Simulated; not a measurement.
With PBE+D3(BJ) in a plane-wave PAW code, GeS in the orthorhombic phase (Pnma; Ge on 4c, S on 4c) relaxes to a = 10.661 Å, b = 3.681 Å, c = 4.356 Å. Ge has 3 nearest neighbours from 2.46 Å (trigonal pyramidal); S has 3 nearest neighbours from 2.46 Å (trigonal pyramidal). Against the elements it lies at -0.35 eV/atom, with no fitted shifts.

The Kohn–Sham gap is 1.22 eV (indirect). Gap from PBE+D3(BJ) with spin–orbit coupling: 1.21 eV. Electrons at the band edge weigh 0.11, 1.3, 6.0 mₑ (principal values). The hole mass is 0.24, 0.58, 3.1 mₑ (principal values).

Measured, for comparison: gap (eV) 1.65 [room temperature; as given in M. J. van Setten, M. Giantomassi, X. Gonze et al., Physical review. B. (2017), arXiv:1709.07349] against 1.22 (1.21 with spin–orbit coupling). The calculation is for a static lattice.

The PBE+D3(BJ) relaxation kept the symmetry of its start. The references are the lowest solids computed at this level, not always the standard phases. Spin–orbit coupling is left out wherever it is not named.

Potentials: the later of the program's two PAW sets.
